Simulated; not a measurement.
Question: C (graphite, space group No. 194) is relaxed with PBE+D3(BJ) in a plane-wave PAW code. What lattice parameters of the conventional cell result?

Answer: a = 2.465 Å, c = 6.754 Å.

Question: Is it a metal or does it have a gap at this level?

Answer: No gap at this level.

Measured, for comparison: c (Å) 6.670 [0 K or low temperature; as given in Kristian Berland, Øyvind Borck, Per Hyldgaard, Computer Physics Communications (2010), arXiv:1007.3305] against 6.754. The calculation is for a static lattice.

Space group P6_3/mmc (graphite). Symmetry was held in the PBE+D3(BJ) relaxation.

Potentials: the earlier of the program's two PAW sets.
